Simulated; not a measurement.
# SiC (singlet): wave-function methods side by side at distance Si1–C2 = 1.972 Å, cc-pVDZ, part 2 of 2

Gaussian basis; cc-pVDZ, core rule «outside noble gas», up to 6 orbitals frozen. The steps go on from the part before.

## (9) CCSDTQ on RHF

Contents of in.yaml:

```yaml
crystal:
  periodic: [false, false, false]
  atoms:
    - {symbol: Si, position_ang: [0.000000, 0.000000, 0.000000]}
    - {symbol: C, position_ang: [0.000000, 0.000000, 1.972000]}
basis:
  gaussian: {orbitals: cc-pVDZ}
magnetization: {spin_polarized: false}
correlation: {method: ccsdtq, electrons: outside_noble_gas}
```

On the command line:

```sh
$ dft run in.yaml --threads 1 --pin off --events-out ev --progress --plain --max-ram 2393MiB
```

The program printed, shortened:

```text
Functional definition: HF
  name "HF"
  cite "Fock, Z. Phys. 61, 126 (1930) doi:10.1007/BF01340294"
  parent pbe
[...]
584 factors; integrals over basis functions are off by at most 1.1e-7 eV
[...]
mean field -8885.60758530 eV, -326.5400558785 hartree, gradient 8.9e-7 eV, S^2 0.000000; 10 other end points of the search recorded, 0 dependent functions left out; unrestricted orbitals would lower it
determinant -8885.60758530 eV, -326.5400558785 hartree, with singles and doubles -8891.41536846 eV, -326.7534879731 hartree
determinant -8883.67238284 eV, -326.4689385001 hartree, with singles and doubles -8890.86339214 eV, -326.7332032174 hartree
[...]
unrestricted determinant -8887.04611767 eV, -326.5929209683 hartree, S^2 1.7973
6 core orbitals not correlated: weight in the atoms' cores, before any rotation towards them, 1.000 or more for the frozen orbitals, at most 0.000 for the correlated occupied ones
reference -8885.60758530 eV, -326.5400558785 hartree; 4, 4 occupied and 22, 22 virtual orbitals, 584 factors
second order -4.76329811 eV of doubles, -0.00000000 eV of singles
cycle   1  -5.32669307 eV  change   -5.6e-1 eV  update   1.1e-1
[...]
cycle  38  -6.27974214 eV  change   -1.0e-7 eV  update   7.6e-7
WARN: these amplitudes may be one of several solutions (largest doubles amplitude 0.80, level shift 0.00 eV)
Total energy: -8891.88732743 eV, -326.7708321454 hartree
```

Wall time 99 s (1 thread of Arm Neoverse V2, shared host); peak memory 0.31 GiB.

From the report: correlation -6.2797 eV; T1 0.022; largest double amplitude 0.80. The report flags that the cluster equations may have other roots.

## (10) CASSCF and MRCISD+Q, 2 electrons in 2 orbitals

in.yaml, as its differences from that of step 9:

```diff
@@ -7,3 +7,2 @@
   gaussian: {orbitals: cc-pVDZ}
-magnetization: {spin_polarized: false}
-correlation: {method: ccsdtq, electrons: outside_noble_gas}
+correlation: {method: fic_mrcisd_q, electrons: outside_noble_gas, active_space: {window: {electrons: 2, orbitals: 2}}}
```

The command is unchanged.

The program printed, shortened:

```text
Functional definition: HF
  name "HF"
  cite "Fock, Z. Phys. 61, 126 (1930) doi:10.1007/BF01340294"
  parent pbe
[...]
318 factors; integrals over basis functions are off by at most 9.2e-4 eV
[...]
mean field -8885.60756744 eV, -326.5400552224 hartree, gradient 9.0e-7 eV, S^2 0.000000; 10 other end points of the search recorded, 0 dependent functions left out; unrestricted orbitals would lower it
reference -8885.60756744 eV, -326.5400552224 hartree; 10, 10 occupied and 22, 22 virtual orbitals, 318 factors
state -8886.63450316 eV, -326.5777944139 hartree
contracted CI cycle   1: correlation 0.00000000 eV, 0.0000000000 hartree, residual 1.49e1 eV
contracted CI cycle   2: correlation -4.32686708 eV, -0.1590094325 hartree, residual 2.81e0 eV
contracted CI cycle   3: correlation -4.51661371 eV, -0.1659824923 hartree, residual 9.98e-1 eV
contracted CI cycle   4: correlation -4.54280535 eV, -0.1669450174 hartree, residual 3.54e-1 eV
[...]
contracted CI cycle  12: correlation -4.84852058 eV, -0.1781798450 hartree, residual 6.87e-3 eV
contracted CI cycle  13: correlation -4.84852212 eV, -0.1781799014 hartree, residual 4.66e-3 eV
contracted CI cycle  14: correlation -4.84852280 eV, -0.1781799263 hartree, residual 2.71e-3 eV
contracted CI cycle  15: correlation -4.84852301 eV, -0.1781799343 hartree, residual 1.30e-3 eV
contracted CI cycle  16: correlation -4.84852306 eV, -0.1781799360 hartree, residual 5.19e-4 eV
state -8886.19548858 eV, -326.5616609256 hartree; corrected -8891.75430372 eV, -326.7659436141 hartree
state -8886.19548858 eV, -326.5616609256 hartree; corrected -8891.75430372 eV, -326.7659436141 hartree
the orbitals are reached from a further start. From the first start the search ends at -8886.63450262 eV, -326.5777943939 hartree
WARN: the results are in doubt because another end's mean lies 0.439 eV lower, and its corrected mean 0.008 eV higher
Total energy: -8891.75430372 eV, -326.7659436141 hartree
In doubt: another end's mean lies 0.439 eV lower, and its corrected mean 0.008 eV higher
```

It took 1.3 s on 1 thread of Arm Neoverse V2, shared host.

From the report: 2 determinants; active occupations 1.93, 0.07. The program marks this result as in doubt; its last lines say why.

## (11) CASSCF and NEVPT2, 2 electrons in 2 orbitals

Contents of in.yaml:

```yaml
crystal:
  periodic: [false, false, false]
  atoms:
    - {symbol: Si, position_ang: [0.000000, 0.000000, 0.000000]}
    - {symbol: C, position_ang: [0.000000, 0.000000, 1.972000]}
basis:
  gaussian: {orbitals: cc-pVDZ}
correlation: {method: sc_nevpt2, electrons: outside_noble_gas, active_space: {window: {electrons: 2, orbitals: 2}}}
```

The command is unchanged.

The program printed, shortened:

```text
Functional definition: HF
  name "HF"
  cite "Fock, Z. Phys. 61, 126 (1930) doi:10.1007/BF01340294"
  parent pbe
[...]
318 factors; integrals over basis functions are off by at most 9.2e-4 eV
[...]
mean field -8885.60756744 eV, -326.5400552224 hartree, gradient 9.0e-7 eV, S^2 0.000000; 10 other end points of the search recorded, 0 dependent functions left out; unrestricted orbitals would lower it
reference -8885.60756744 eV, -326.5400552224 hartree; 10, 10 occupied and 22, 22 virtual orbitals, 318 factors
state -8886.63450316 eV, -326.5777944139 hartree
state -8886.63450316 eV, -326.5777944139 hartree; corrected -8890.51445545 eV, -326.7203800307 hartree
state -8886.19548858 eV, -326.5616609256 hartree
state -8886.19548858 eV, -326.5616609256 hartree; corrected -8890.43044407 eV, -326.7172926693 hartree
state -8886.63450316 eV, -326.5777944139 hartree; corrected -8890.51445545 eV, -326.7203800307 hartree
Total energy: -8890.51445545 eV, -326.7203800307 hartree
```

It took 0.96 s on 1 thread of Arm Neoverse V2, shared host.

From the report: 4 determinants; active occupations 1.80, 0.20.

## (12) CASSCF and MRCISD+Q, 8 electrons in 8 orbitals

Contents of in.yaml:

```yaml
crystal:
  periodic: [false, false, false]
  atoms:
    - {symbol: Si, position_ang: [0.000000, 0.000000, 0.000000]}
    - {symbol: C, position_ang: [0.000000, 0.000000, 1.972000]}
basis:
  gaussian: {orbitals: cc-pVDZ}
correlation: {method: fic_mrcisd_q, electrons: outside_noble_gas, active_space: {window: {electrons: 8, orbitals: 8}, shells: [{species: C, l: s, shell: 2}, {species: C, l: p, shell: 2}, {species: Si, l: s, shell: 3}, {species: Si, l: p, shell: 3}]}}
```

The command is unchanged.

The program printed, shortened:

```text
Functional definition: HF
  name "HF"
  cite "Fock, Z. Phys. 61, 126 (1930) doi:10.1007/BF01340294"
  parent pbe
[...]
584 factors; integrals over basis functions are off by at most 1.1e-7 eV
[...]
mean field -8885.60758530 eV, -326.5400558785 hartree, gradient 8.9e-7 eV, S^2 0.000000; 10 other end points of the search recorded, 0 dependent functions left out; unrestricted orbitals would lower it
reference -8885.60758530 eV, -326.5400558785 hartree; 10, 10 occupied and 22, 22 virtual orbitals, 584 factors
state -8888.69714606 eV, -326.6535951425 hartree
contracted CI cycle   1: correlation 0.00000000 eV, 0.0000000000 hartree, residual 1.23e1 eV
contracted CI cycle   2: correlation -2.73646435 eV, -0.1005632098 hartree, residual 2.77e0 eV
contracted CI cycle   3: correlation -2.86687031 eV, -0.1053555405 hartree, residual 6.31e-1 eV
contracted CI cycle   4: correlation -2.87390102 eV, -0.1056139144 hartree, residual 1.70e-1 eV
contracted CI cycle   5: correlation -2.87441603 eV, -0.1056328407 hartree, residual 4.85e-2 eV
contracted CI cycle   6: correlation -2.87445873 eV, -0.1056344100 hartree, residual 1.37e-2 eV
contracted CI cycle   7: correlation -2.87446214 eV, -0.1056345353 hartree, residual 4.09e-3 eV
contracted CI cycle   8: correlation -2.87446244 eV, -0.1056345463 hartree, residual 1.19e-3 eV
state -8888.69714606 eV, -326.6535951425 hartree; corrected -8891.75452990 eV, -326.7659519260 hartree
Total energy: -8891.75452990 eV, -326.7659519260 hartree
Checks for a lower state left out: starts, orbital_swaps
```

Wall time 3.5 s (1 thread of Arm Neoverse V2, shared host).

From the report: 1,284 determinants; active occupations 1.97, 1.93, 1.90, 1.87, 0.14, 0.08, 0.06, 0.04.

## (13) CASSCF and NEVPT2, 8 electrons in 8 orbitals

Contents of in.yaml:

```yaml
crystal:
  periodic: [false, false, false]
  atoms:
    - {symbol: Si, position_ang: [0.000000, 0.000000, 0.000000]}
    - {symbol: C, position_ang: [0.000000, 0.000000, 1.972000]}
basis:
  gaussian: {orbitals: cc-pVDZ}
correlation: {method: sc_nevpt2, electrons: outside_noble_gas, active_space: {window: {electrons: 8, orbitals: 8}, shells: [{species: C, l: s, shell: 2}, {species: C, l: p, shell: 2}, {species: Si, l: s, shell: 3}, {species: Si, l: p, shell: 3}]}}
```

Launched as before.

The program printed, shortened:

```text
Functional definition: HF
  name "HF"
  cite "Fock, Z. Phys. 61, 126 (1930) doi:10.1007/BF01340294"
  parent pbe
[...]
584 factors; integrals over basis functions are off by at most 1.1e-7 eV
[...]
mean field -8885.60758530 eV, -326.5400558785 hartree, gradient 8.9e-7 eV, S^2 0.000000; 10 other end points of the search recorded, 0 dependent functions left out; unrestricted orbitals would lower it
reference -8885.60758530 eV, -326.5400558785 hartree; 10, 10 occupied and 22, 22 virtual orbitals, 584 factors
state -8888.69714606 eV, -326.6535951425 hartree
state -8888.69714606 eV, -326.6535951425 hartree; corrected -8890.96641500 eV, -326.7369892377 hartree
Total energy: -8890.96641500 eV, -326.7369892377 hartree
Checks for a lower state left out: starts, orbital_swaps
```

Run time: 2.9 s. Hardware: 1 thread of Arm Neoverse V2, shared host.

From the report: 1,284 determinants; active occupations 1.97, 1.93, 1.90, 1.87, 0.14, 0.08, 0.06, 0.04.

## (14) Natural occupations

Natural occupations of the CASSCF valence state about the gap (report; correlated orbitals 1 to 8): 1.972, 1.930, 1.905, 1.865, 0.140, 0.082, 0.062, 0.045. The count of effectively unpaired electrons, Σ n²(2 − n)², is 0.23; a single determinant of this spin has 0.

## (15) The ladder

No level here is safe as a reference; RCCSDT(Q) serves as a yardstick only. Rows without a time come out of other runs: HF, MP2 and CCSD of CCSD(T), CCSDT of CCSDT(Q), CASSCF and MRCISD of the multireference runs.

Differences are taken before rounding.

```csv
method,energy from the lowest RHF (meV),from RCCSDT(Q) (meV),time
RHF,0.0,+6239.8,
RMP2,-4763.3,+1476.6,
UMP2,-5209.1,+1030.7,
CISD,-5284.7,+955.1,0.9 s
RCCSD,-5809.9,+429.9,
UCCSD,-6214.7,+25.1,
RCCSD(T),-6117.3,+122.5,1.6 s
UCCSD(T),-6647.7,-407.9,8 s
BCCD(T),-6115.3,+124.6,1.6 s
RCCSDT,-6178.0,+61.8,
UCCSDT,-6920.7,-680.8,
RCCSDT(Q),-6239.8,0,3.2 s
UCCSDT(Q),-7085.8,-846.0,27 s
RCCSDTQ,-6279.8,-39.9,99 s
CASSCF pair,-1026.9,+5212.9,
NEVPT2 pair,-4906.9,+1333.0,0.96 s
CASSCF valence,-3089.6,+3150.3,
NEVPT2 valence,-5358.8,+881.0,2.9 s
MRCISD valence,-5964.0,+275.8,
MRCISD+Q valence,-6147.0,+92.9,3.5 s
```

Among the levels timed on like hardware and quicker than the yardstick, those that no quicker one beats, quickest first: CISD (0.9 s, +955.1 meV); BCCD(T) (1.6 s, +124.6 meV); RCCSD(T) (1.6 s, +122.5 meV).

Not comparable, so not listed: CASSCF and MRCISD+Q, 2 electrons in 2 orbitals (they don't share determinant, frozen orbitals or solution with the rows shown, or repeat one).

Left out of the table: UHF (another determinant or state than the rows shown).

The program flags UCCSD(T), UCCSDT(Q), RCCSDTQ as in doubt (see the logs), so those rows may rest on another solution; read them beside their warnings.

## (16) Summary of results

What follows sums up all 2 parts.

| quantity | value |
| --- | --- |
| RCCSDT(Q) below the RHF energy | -6.2398 eV |
| RMP2 from RCCSDT(Q) | +1476.6 meV |
| UMP2 from RCCSDT(Q) | +1030.7 meV |
| RCCSD from RCCSDT(Q) | +429.9 meV |
| RCCSD(T) from RCCSDT(Q) | +122.5 meV |
| UCCSD(T) from RCCSDT(Q) | -407.9 meV |
| UCCSDT(Q) from RCCSDT(Q) | -846.0 meV |
| NEVPT2 pair from RCCSDT(Q) | +1333.0 meV |
| NEVPT2 valence from RCCSDT(Q) | +881.0 meV |
| MRCISD+Q valence from RCCSDT(Q) | +92.9 meV |
| T1 diagnostic | 0.022 |
| effectively unpaired electrons | 0.23 |

RCCSD(T) lands +122.5 meV from the yardstick (2.0 % of the correlation energy). CCSD(T) misses by +122.5 meV on the restricted determinant and by -407.9 meV on the unrestricted one; the two need not hold the same state or core. The occupations show some static correlation. Coupled cluster took another determinant than the lowest Hartree-Fock one. Warnings: restricted reference is unstable; spin contamination; coupled cluster took another determinant than the lowest; large T1 diagnostic.
